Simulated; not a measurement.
# BH₃ (triplet): one geometry, many settings

What do other methods and options give for BH₃ (triplet) at this geometry, and how long do they take?

Method: the settings change from run to run; program: unnamed code, Gaussian basis.

29 further runs of the same task are left out: 6 for a known fault of the program, 9 that didn't finish, 14 set aside as unsound or not needed.

## 1. The geometry

The geometry is a PBE0/def2-TZVP stationary point (not a proven minimum).

4 atoms, charge 0, spin multiplicity 3.

Atoms are counted from 1 here; the program's logs count them from 0.

Bond lengths: B1–H2 1.281 Å, B1–H3 1.186 Å, B1–H4 1.281 Å. Angles: H2–B1–H3 117.7°, H2–B1–H4 49.8°, H3–B1–H4 117.7°.

Coordinates:

```xyz
4

B    -0.1149    0.0000    0.0891
H     0.3114    0.5391   -0.9919
H     0.6095    0.0000    1.0286
H     0.3113   -0.5391   -0.9919
```

## 2. CASCI(2,3)/cc-pVDZ

The input, in.yaml:

```yaml
crystal:
  periodic: [false, false, false]
  atoms:
    - {symbol: B, position_ang: [-0.114887, 0.000009, 0.089052]}
    - {symbol: H, position_ang: [0.311423, 0.539087, -0.991887]}
    - {symbol: H, position_ang: [0.609492, -0.000048, 1.028622]}
    - {symbol: H, position_ang: [0.311340, -0.539134, -0.991888]}
basis:
  gaussian: {orbitals: cc-pVDZ}
magnetization: {spin_polarized: false, initial_magnetization: 2}
correlation: {active_space: {window: {electrons: 2, orbitals: 3}, fixed_orbitals: true}}
scf: {lower_state_search: off}
output: {forces: true}
```

Run with:

```sh
$ dft run in.yaml --threads 1 --pin off --events-out ev --progress --plain --max-ram 2393MiB
```

Output:

```text
Functional definition: HF
  name "HF"
  cite "Fock, Z. Phys. 61, 126 (1930) doi:10.1007/BF01340294"
  parent pbe
  exchange = exact_x
  correlation = 0
these checks for a lower state are left out or cut short: starts, cluster_reference, orbital_swaps, neighbouring_geometries, increment
261 factors; integrals over basis functions are off by at most 1.3e-3 eV
mean field evaluation 1: about -713.6427 eV, gradient 1.0e1 eV
mean field evaluation 2: about -713.6433 eV, gradient 1.0e1 eV
mean field evaluation 4: about -714.5200 eV, gradient 5.1e-1 eV
mean field evaluation 8: about -714.5229 eV, gradient 2.1e-4 eV
mean field -714.52285932 eV, -26.2582307589 hartree, gradient 1.7e-6 eV, S^2 2.000000; 0 other end points of the search recorded, 0 dependent functions left out
reference -714.52285932 eV, -26.2582307589 hartree; 5, 3 occupied and 24, 26 virtual orbitals, 261 factors
state -714.52285932 eV, -26.2582307589 hartree
the calculation of the forces begins
Total energy: -714.52285932 eV, -26.2582307589 hartree
Atom 0 at    -0.114887     0.000009     0.089052 Å, force    -0.276417     0.000021     0.215572 eV/Å
Atom 1 at     0.311423     0.539087    -0.991887 Å, force     0.081616    -0.035027    -0.144321 eV/Å
Atom 2 at     0.609492    -0.000048     1.028622 Å, force     0.113180    -0.000009     0.073069 eV/Å
Atom 3 at     0.311340    -0.539134    -0.991888 Å, force     0.081621     0.035015    -0.144321 eV/Å
Dipole moment:     0.161860    -0.000012    -0.269182 e Å
Checks for a lower state left out: starts, cluster_reference, orbital_swaps, neighbouring_geometries, increment
```

Wall time 0.18 s (1 thread of Intel Xeon Platinum 8259CL at 2.50GHz, shared host).

From the report: 4 determinants; active occupations 1.00, 1.00, 0.00. With so small a space the active step adds no correlation: the energy is the mean field's.

## 3. MP2 on ROHF/6-31++G**

Changes to in.yaml since step 2:

```diff
@@ -8,6 +8,4 @@
 basis:
-  gaussian: {orbitals: cc-pVDZ}
+  gaussian: {orbitals: "6-31++G**"}
 magnetization: {spin_polarized: false, initial_magnetization: 2}
-correlation: {active_space: {window: {electrons: 2, orbitals: 3}, fixed_orbitals: true}}
-scf: {lower_state_search: off}
-output: {forces: true}
+correlation: {method: mp2, electrons: all}
```

The command is unchanged.

Output:

```text
Functional definition: HF
  name "HF"
  cite "Fock, Z. Phys. 61, 126 (1930) doi:10.1007/BF01340294"
  parent pbe
  exchange = exact_x
  correlation = 0
340 factors; integrals over basis functions are off by at most 1.3e-3 eV
mean field evaluation 1: about -713.5805 eV, gradient 1.1e1 eV
mean field evaluation 2: about -713.5839 eV, gradient 1.1e1 eV
mean field evaluation 4: about -714.5174 eV, gradient 5.7e-1 eV
mean field evaluation 8: about -714.5208 eV, gradient 6.0e-4 eV
mean field -714.52077392 eV, -26.2581541218 hartree, gradient 3.1e-6 eV, S^2 2.000000; 0 other end points of the search recorded, 0 dependent functions left out
mean field evaluation 16: about -714.5800 eV, gradient 3.7e-1 eV
reference -714.52077392 eV, -26.2581541218 hartree; 5, 3 occupied and 32, 34 virtual orbitals, 340 factors
second order -2.47214003 eV of doubles, -0.04039152 eV of singles
Total energy: -717.03330547 eV, -26.3504879535 hartree
```

It took 0.21 s on 1 thread of Intel Xeon Platinum 8259CL at 2.50GHz, shared host.

## 4. MP2 on UHF/cc-pVDZ

Changes to in.yaml since step 3:

```diff
@@ -8,4 +8,6 @@
 basis:
-  gaussian: {orbitals: "6-31++G**"}
-magnetization: {spin_polarized: false, initial_magnetization: 2}
+  gaussian: {orbitals: cc-pVDZ, point_charges: [{charge: 0.50, position_ang: [3.748, 0.801, -0.735]}]}
+magnetization: {spin_polarized: true, initial_magnetization: 2}
 correlation: {method: mp2, electrons: all}
+scf: {lower_state_search: full}
+output: {forces: true}
```

Launched as before.

Output, cut to the lines that bear on the results:

```text
Functional definition: HF
  name "HF"
  cite "Fock, Z. Phys. 61, 126 (1930) doi:10.1007/BF01340294"
  parent pbe
[...]
261 factors; integrals over basis functions are off by at most 1.3e-3 eV
[...]
mean field -714.54563382 eV, -26.2590677065 hartree, gradient 2.2e-6 eV, S^2 2.006737; 2 other end points of the search recorded, 0 dependent functions left out
reference -714.54563382 eV, -26.2590677065 hartree; 5, 3 occupied and 24, 26 virtual orbitals, 261 factors
second order -2.34857715 eV of doubles, -0.00000000 eV of singles
[...]
Total energy: -716.89421097 eV, -26.3453763248 hartree
Atom 0 at    -0.114887     0.000009     0.089052 Å, force    -0.286960     0.028657     0.113530 eV/Å
Atom 1 at     0.311423     0.539087    -0.991887 Å, force     0.016240     0.090910    -0.185763 eV/Å
Atom 2 at     0.609492    -0.000048     1.028622 Å, force     0.226117    -0.002337     0.210691 eV/Å
Atom 3 at     0.311340    -0.539134    -0.991888 Å, force     0.026663    -0.123526    -0.178287 eV/Å
Dipole moment:     0.118031    -0.016202    -0.249722 e Å
```

Wall time 0.24 s (1 thread of Intel Xeon Platinum 8259CL at 2.50GHz, shared host).

From the report: ⟨S²⟩ of the determinant 2.007 (pure triplet: 2.00).

## 5. MRCISD+Q(relaxed)(6,5)/cc-pVDZ

The input, in.yaml:

```yaml
crystal:
  periodic: [false, false, false]
  atoms:
    - {symbol: B, position_ang: [-0.114887, 0.000009, 0.089052]}
    - {symbol: H, position_ang: [0.311423, 0.539087, -0.991887]}
    - {symbol: H, position_ang: [0.609492, -0.000048, 1.028622]}
    - {symbol: H, position_ang: [0.311340, -0.539134, -0.991888]}
basis:
  gaussian: {orbitals: cc-pVDZ}
magnetization: {spin_polarized: false, initial_magnetization: 2}
correlation: {method: fic_mrcisd_q_relaxed, electrons: outside_noble_gas, active_space: {window: {electrons: 6, orbitals: 5}}}
```

Launched as before.

Output, cut to the lines that bear on the results:

```text
Functional definition: HF
  name "HF"
  cite "Fock, Z. Phys. 61, 126 (1930) doi:10.1007/BF01340294"
  parent pbe
[...]
261 factors; integrals over basis functions are off by at most 1.3e-3 eV
[...]
mean field -714.52285932 eV, -26.2582307589 hartree, gradient 1.7e-6 eV, S^2 2.000000; 0 other end points of the search recorded, 0 dependent functions left out
reference -714.52285932 eV, -26.2582307589 hartree; 5, 3 occupied and 24, 26 virtual orbitals, 261 factors
state -714.90415875 eV, -26.2722432545 hartree
contracted CI cycle   1: correlation 0.00000000 eV, 0.0000000000 hartree, residual 1.25e1 eV
contracted CI cycle   2: correlation -2.44225962 eV, -0.0897513857 hartree, residual 2.37e0 eV
contracted CI cycle   3: correlation -2.53570785 eV, -0.0931855448 hartree, residual 7.03e-1 eV
contracted CI cycle   4: correlation -2.54358985 eV, -0.0934752030 hartree, residual 2.06e-1 eV
[...]
contracted CI cycle   5: correlation -2.56803425 eV, -0.0943735181 hartree, residual 7.87e-2 eV
contracted CI cycle   6: correlation -2.56814587 eV, -0.0943776198 hartree, residual 2.86e-2 eV
contracted CI cycle   7: correlation -2.56816165 eV, -0.0943782000 hartree, residual 1.15e-2 eV
contracted CI cycle   8: correlation -2.56816434 eV, -0.0943782989 hartree, residual 4.79e-3 eV
contracted CI cycle   9: correlation -2.56816481 eV, -0.0943783159 hartree, residual 1.79e-3 eV
contracted CI cycle  10: correlation -2.56816487 eV, -0.0943783181 hartree, residual 6.58e-4 eV
state -714.88410823 eV, -26.2715064118 hartree; corrected -717.58101440 eV, -26.3706158851 hartree
state -714.88410823 eV, -26.2715064118 hartree; corrected -717.58101440 eV, -26.3706158851 hartree
the orbitals are reached from a further start. From the first start the search ends at -714.90415850 eV, -26.2722432453 hartree
WARN: the results are in doubt because another end's mean lies 0.020 eV lower, and its corrected mean 0.005 eV higher
Total energy: -717.58101440 eV, -26.3706158851 hartree
In doubt: another end's mean lies 0.020 eV lower, and its corrected mean 0.005 eV higher
```

It took 1.2 s on 1 thread of Intel Xeon Platinum 8259CL at 2.50GHz, shared host.

From the report: 100 determinants; active occupations 2.00, 1.98, 1.00, 1.00, 0.01. The program marks this result as in doubt; its last lines say why.

## 6. HF/cc-pVDZ

Changes to in.yaml since step 5:

```diff
@@ -9,3 +9,5 @@
   gaussian: {orbitals: cc-pVDZ}
-magnetization: {spin_polarized: false, initial_magnetization: 2}
-correlation: {method: fic_mrcisd_q_relaxed, electrons: outside_noble_gas, active_space: {window: {electrons: 6, orbitals: 5}}}
+magnetization: {spin_polarized: true, initial_magnetization: 2}
+hamiltonian: {xc: hf}
+accuracy: high
+output: {forces: true, orbitals: {seedname: orbitals}}
```

Same command.

Output, cut to the lines that bear on the results:

```text
Functional definition: HF
  name "HF"
  cite "Fock, Z. Phys. 61, 126 (1930) doi:10.1007/BF01340294"
  parent pbe
[...]
608 factors; integrals over basis functions are off by at most 2.6e-9 eV
[...]
mean field -714.59564419 eV, -26.2609055535 hartree, gradient 1.6e-8 eV, S^2 2.006724; 0 other end points of the search recorded, 0 dependent functions left out
[...]
reference -714.59564419 eV, -26.2609055535 hartree; 5, 3 occupied and 24, 26 virtual orbitals, 608 factors
Total energy: -714.59564419 eV, -26.2609055535 hartree
Atom 0 at    -0.114887     0.000009     0.089052 Å, force    -0.210486     0.000016     0.118291 eV/Å
Atom 1 at     0.311423     0.539087    -0.991887 Å, force     0.054489    -0.002199    -0.106103 eV/Å
Atom 2 at     0.609492    -0.000048     1.028622 Å, force     0.101507    -0.000008     0.093915 eV/Å
Atom 3 at     0.311340    -0.539134    -0.991888 Å, force     0.054490     0.002191    -0.106103 eV/Å
Dipole moment:     0.162009    -0.000012    -0.268804 e Å
```

Wall time 0.36 s (1 thread of Intel Xeon Platinum 8259CL at 2.50GHz, shared host).

From the report: ⟨S²⟩ of the determinant 2.007 (pure triplet: 2.00).

## 7. CISD/6-31G*

Changes to in.yaml since step 6:

```diff
@@ -8,6 +8,5 @@
 basis:
-  gaussian: {orbitals: cc-pVDZ}
-magnetization: {spin_polarized: true, initial_magnetization: 2}
-hamiltonian: {xc: hf}
+  gaussian: {orbitals: "6-31G*"}
+magnetization: {spin_polarized: false, initial_magnetization: 2}
+correlation: {active_space: {ras: {orbitals: [2, 2, 16], electrons: 6, max_holes: 2, max_particles: 2}, fixed_orbitals: true}}
 accuracy: high
-output: {forces: true, orbitals: {seedname: orbitals}}
```

Launched as before.

Output:

```text
Functional definition: HF
  name "HF"
  cite "Fock, Z. Phys. 61, 126 (1930) doi:10.1007/BF01340294"
  parent pbe
  exchange = exact_x
  correlation = 0
417 factors; integrals over basis functions are off by at most 2.5e-9 eV
mean field evaluation 1: about -713.3748 eV, gradient 1.1e1 eV
mean field evaluation 2: about -713.3764 eV, gradient 1.1e1 eV
mean field evaluation 4: about -714.2371 eV, gradient 4.5e-1 eV
mean field evaluation 8: about -714.2390 eV, gradient 4.8e-4 eV
mean field -714.23897733 eV, -26.2477982882 hartree, gradient 2.9e-8 eV, S^2 2.000000; 0 other end points of the search recorded, 0 dependent functions left out
reference -714.23897733 eV, -26.2477982882 hartree; 5, 3 occupied and 16, 18 virtual orbitals, 417 factors
state -716.59876514 eV, -26.3345188907 hartree
Total energy: -716.59876514 eV, -26.3345188907 hartree
```

Wall time 0.45 s (1 thread of Intel Xeon Platinum 8259CL at 2.50GHz, shared host).

From the report: 5,324 determinants.

## 8. CCSDT(Q)/B on ROHF/cc-pVDZ

Changes to in.yaml since step 7:

```diff
@@ -8,5 +8,5 @@
 basis:
-  gaussian: {orbitals: "6-31G*"}
+  gaussian: {orbitals: cc-pVDZ}
 magnetization: {spin_polarized: false, initial_magnetization: 2}
-correlation: {active_space: {ras: {orbitals: [2, 2, 16], electrons: 6, max_holes: 2, max_particles: 2}, fixed_orbitals: true}}
-accuracy: high
+correlation: {method: ccsdt_q_b, electrons: outside_noble_gas}
+scf: {lower_state_search: full}
```

Launched as before.

Output, cut to the lines that bear on the results:

```text
Functional definition: HF
  name "HF"
  cite "Fock, Z. Phys. 61, 126 (1930) doi:10.1007/BF01340294"
  parent pbe
[...]
531 factors; integrals over basis functions are off by at most 2.1e-7 eV
[...]
mean field -714.52286667 eV, -26.2582310289 hartree, gradient 1.7e-6 eV, S^2 2.000000; 4 other end points of the search recorded, 0 dependent functions left out
[...]
1 core orbitals not correlated: weight in the atoms' cores, before any rotation towards them, 1.000 or more for the frozen orbitals, at most 0.000 for the correlated occupied ones
reference -714.52286667 eV, -26.2582310289 hartree; 4, 2 occupied and 24, 26 virtual orbitals, 531 factors
second order -2.33592245 eV of doubles, -0.04555502 eV of singles
cycle   1  -2.82182762 eV  change   -4.4e-1 eV  update   4.7e-2
[...]
cycle  13  -3.03602362 eV  change    4.5e-7 eV  update   2.0e-7
perturbative correction -0.00122729 eV, -0.0000451022 hartree
Total energy: -717.56011758 eV, -26.3698479412 hartree
```

Run time: 3.2 s. Hardware: 1 thread of Intel Xeon Platinum 8259CL at 2.50GHz, shared host.

From the report: correlation -3.0373 eV; T1 0.015; largest double amplitude 0.03.

## 9. MRCISD+Q(4,8)/cc-pVDZ

Changes to in.yaml since step 8:

```diff
@@ -8,5 +8,4 @@
 basis:
-  gaussian: {orbitals: cc-pVDZ}
+  gaussian: {orbitals: cc-pVDZ, fitting: {mean_field: def2-universal-jkfit}}
 magnetization: {spin_polarized: false, initial_magnetization: 2}
-correlation: {method: ccsdt_q_b, electrons: outside_noble_gas}
-scf: {lower_state_search: full}
+correlation: {method: fic_mrcisd_q, electrons: outside_noble_gas, active_space: {window: {electrons: 4, orbitals: 8}}}
```

The command is unchanged.

Output:

```text
Functional definition: HF
  name "HF"
  cite "Fock, Z. Phys. 61, 126 (1930) doi:10.1007/BF01340294"
  parent pbe
  exchange = exact_x
  correlation = 0
129 factors; integrals over basis functions are off by at most 3.1e-1 eV
mean field evaluation 1: about -713.6433 eV, gradient 1.0e1 eV
mean field evaluation 2: about -714.4499 eV, gradient 2.7e0 eV
mean field evaluation 4: about -714.5228 eV, gradient 1.1e-1 eV
mean field -714.52300151 eV, -26.2582359843 hartree, gradient 1.3e-6 eV, S^2 2.000000; 0 other end points of the search recorded, 0 dependent functions left out
reference -714.52300151 eV, -26.2582359843 hartree; 5, 3 occupied and 24, 26 virtual orbitals, 129 factors
state -715.66565357 eV, -26.3002276731 hartree
contracted CI cycle   1: correlation 0.00000000 eV, 0.0000000000 hartree, residual 1.05e1 eV
contracted CI cycle   2: correlation -1.74631149 eV, -0.0641757637 hartree, residual 2.19e0 eV
contracted CI cycle   3: correlation -1.82350090 eV, -0.0670124220 hartree, residual 6.16e-1 eV
contracted CI cycle   4: correlation -1.82982210 eV, -0.0672447220 hartree, residual 1.94e-1 eV
contracted CI cycle   5: correlation -1.83041387 eV, -0.0672664690 hartree, residual 6.28e-2 eV
contracted CI cycle   6: correlation -1.83047716 eV, -0.0672687949 hartree, residual 2.09e-2 eV
contracted CI cycle   7: correlation -1.83048410 eV, -0.0672690500 hartree, residual 7.33e-3 eV
contracted CI cycle   8: correlation -1.83048497 eV, -0.0672690818 hartree, residual 2.44e-3 eV
contracted CI cycle   9: correlation -1.83048507 eV, -0.0672690855 hartree, residual 9.08e-4 eV
state -715.66565357 eV, -26.3002276731 hartree; corrected -717.56409805 eV, -26.3699942210 hartree
state -715.51693253 eV, -26.2947622758 hartree
contracted CI cycle   1: correlation 0.00000000 eV, 0.0000000000 hartree, residual 1.11e1 eV
contracted CI cycle   2: correlation -1.88275670 eV, -0.0691900326 hartree, residual 2.19e0 eV
contracted CI cycle   3: correlation -1.96455226 eV, -0.0721959641 hartree, residual 6.55e-1 eV
contracted CI cycle   4: correlation -1.97159912 eV, -0.0724549313 hartree, residual 2.18e-1 eV
contracted CI cycle   5: correlation -1.97227395 eV, -0.0724797308 hartree, residual 6.90e-2 eV
contracted CI cycle   6: correlation -1.97234047 eV, -0.0724821752 hartree, residual 1.94e-2 eV
contracted CI cycle   7: correlation -1.97234599 eV, -0.0724823783 hartree, residual 5.63e-3 eV
contracted CI cycle   8: correlation -1.97234645 eV, -0.0724823950 hartree, residual 1.58e-3 eV
contracted CI cycle   9: correlation -1.97234648 eV, -0.0724823964 hartree, residual 4.95e-4 eV
state -715.51693253 eV, -26.2947622758 hartree; corrected -717.56435527 eV, -26.3700036737 hartree
state -715.51693253 eV, -26.2947622758 hartree; corrected -717.56435527 eV, -26.3700036737 hartree
the orbitals are reached from a further start. From the first start the search ends at -715.66565273 eV, -26.3002276423 hartree
WARN: the results are in doubt because another end's mean lies 0.149 eV lower, and its corrected mean 0.000 eV higher
Total energy: -717.56435527 eV, -26.3700036737 hartree
In doubt: another end's mean lies 0.149 eV lower, and its corrected mean 0.000 eV higher
```

Run time: 6 s. Hardware: 1 thread of Intel Xeon Platinum 8259CL at 2.50GHz, shared host.

From the report: 384 determinants; active occupations 1.96, 1.00, 1.00, 0.02, 0.01, 0.01, 0.01, 0.00. The program marks this result as in doubt; its last lines say why.

## 10. CCSD(T) on ROHF/cc-pVDZ

The input, in.yaml:

```yaml
crystal:
  periodic: [false, false, false]
  atoms:
    - {symbol: B, position_ang: [-0.114887, 0.000009, 0.089052]}
    - {symbol: H, position_ang: [0.311423, 0.539087, -0.991887]}
    - {symbol: H, position_ang: [0.609492, -0.000048, 1.028622]}
    - {symbol: H, position_ang: [0.311340, -0.539134, -0.991888]}
basis:
  gaussian: {orbitals: cc-pVDZ}
magnetization: {spin_polarized: false, initial_magnetization: 2}
correlation: {method: ccsd_t, electrons: valence, diis_vectors: 1}
```

Launched as before.

Output, cut to the lines that bear on the results:

```text
Functional definition: HF
  name "HF"
  cite "Fock, Z. Phys. 61, 126 (1930) doi:10.1007/BF01340294"
  parent pbe
[...]
261 factors; integrals over basis functions are off by at most 1.3e-3 eV
[...]
mean field -714.52285932 eV, -26.2582307589 hartree, gradient 1.7e-6 eV, S^2 2.000000; 0 other end points of the search recorded, 0 dependent functions left out
1 core orbitals not correlated: weight in the atoms' cores, before any rotation towards them, 1.000 or more for the frozen orbitals, at most 0.000 for the correlated occupied ones
reference -714.52285932 eV, -26.2582307589 hartree; 4, 2 occupied and 24, 26 virtual orbitals, 261 factors
second order -2.33591621 eV of doubles, -0.04555484 eV of singles
cycle   1  -2.82183945 eV  change   -4.4e-1 eV  update   4.3e-2
[...]
cycle  11  -2.96723120 eV  change    4.0e-7 eV  update   4.7e-6
perturbative correction -0.05516741 eV, -0.0020273649 hartree
Total energy: -717.54525793 eV, -26.3693018592 hartree
```

It took 0.45 s on 1 thread of Intel Xeon Platinum 8259CL at 2.50GHz, shared host.

From the report: correlation -3.0224 eV; T1 0.015; largest double amplitude 0.03.

## 11. The runs in one table

Where basis and cores are those of an earlier FCI/cc-pVDZ run (-717.5604 eV), and the state is the same kind, the miss against it is given. † marks a result that the program doubts.

```csv
level,correlated,functions,energy (eV),from FCI (meV),time
"CASCI(2,3)/cc-pVDZ",,29,-714.5229,3037.5,0.18 s
MP2 on ROHF/6-31++G**,all,37,-717.0333,,0.21 s
MP2 on UHF/cc-pVDZ (beside a point charge),all,29,-716.8942,,0.24 s
"MRCISD+Q(relaxed)(6,5)/cc-pVDZ †",outside noble gas,29,-717.5810,-20.7,1.2 s
HF/cc-pVDZ,,29,-714.5956,2964.7,0.36 s
CISD/6-31G*,outside noble gas,21,-716.5988,,0.45 s
CCSDT(Q)/B on ROHF/cc-pVDZ,outside noble gas,29,-717.5601,0.2,3.2 s
"MRCISD+Q(4,8)/cc-pVDZ †",outside noble gas,29,-717.5644,-4.0,6 s
CCSD(T) on ROHF/cc-pVDZ,valence,29,-717.5453,15.1,0.45 s
```

## 12. Summary of results

```
quantity                         value
    runs                             9
quickest    CASCI(2,3)/cc-pVDZ, 0.18 s
 slowest  MRCISD+Q(4,8)/cc-pVDZ †, 6 s
```

**Reading.** Total energies in different bases, with other cores or another treatment of relativity can't be set against each other. MRCISD+Q(4,8)/cc-pVDZ † took 34 times as long as CASCI(2,3)/cc-pVDZ; the jobs differ in more than the method. Among the correlated runs with a miss given, it spans -21 to +15 meV. Hartree-Fock, CASSCF and CASCI lack dynamic correlation by design.
